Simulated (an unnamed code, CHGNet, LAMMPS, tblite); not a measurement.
How well does each level of theory give the elastic constant C44 of fluorite CaF₂?

Reference value: 34 GPa (measured, temperature not stated, no zero-point or thermal correction; as tabulated in Råsander and Moram (2015), arXiv:1505.02379).

```json
[
 {"level (code)": "ionic model grimes-caf2 (rigid ions, LAMMPS)", "value (GPa)": "39.9", "cell (Å³/atom)": "13.80"},
 {"level (code)": "GFN2-xTB (tblite)", "value (GPa)": "33.5", "cell (Å³/atom)": "9.40"},
 {"level (code)": "CHGNet 0.3.0 (CHGNet)", "value (GPa)": "(withheld)", "cell (Å³/atom)": "13.98"},
 {"level (code)": "LDA (unnamed code)", "value (GPa)": "(withheld)", "cell (Å³/atom)": "12.59"},
 {"level (code)": "PBE (unnamed code)", "value (GPa)": "28.4", "cell (Å³/atom)": "13.95"},
 {"level (code)": "PBEsol (unnamed code)", "value (GPa)": "32.8", "cell (Å³/atom)": "13.27"},
 {"level (code)": "r²SCAN (unnamed code)", "value (GPa)": "35.2", "cell (Å³/atom)": "13.41"}
]
```

Question: Fill in the missing entries.

Answer: 
- CHGNet 0.3.0 (CHGNet), value (GPa): 20.2
- LDA (unnamed code), value (GPa): 38.7

Differences against the reference: ionic model grimes-caf2 +17.4 %, GFN2-xTB -1.5 %, CHGNet 0.3.0 -41 %, LDA +13.8 %, PBE -16.5 %, PBEsol -3.5 %, r²SCAN +3.5 %.

Leaving aside ionic model grimes-caf2, which can be fitted to such values or carry a doubt: The reference's temperature isn't stated, so close values are not ranked against it. Off by more than 25 % (a bound picked here): CHGNet 0.3.0 (-41 %).

The measured value isn't corrected to a static lattice, so vibrations enter the comparison. A static lattice is as a rule stiffer than a warm one, by over a tenth in soft solids.  GFN2-xTB: the relaxed volume lies over a fifth from the starting cell. GFN2-xTB: the method was fitted mainly to molecules. GFN2-xTB: the run uses a supercell at the zone centre in place of a k mesh. Each level is taken at its own relaxed cell. Cutoffs differ between the levels. The unnamed code's density-functional and Hartree–Fock values are scalar-relativistic unless marked +SOC, with PAW data made under PBE.

Empirical potentials (ionic model grimes-caf2) are fitted to chosen data, which need not cover the solid at hand: agreement can be built in, and what lay outside the fit can be far off. Machine-learned potentials (CHGNet 0.3.0) are trained on DFT data, which may include these solids.

Differences are worked out from the printed values.
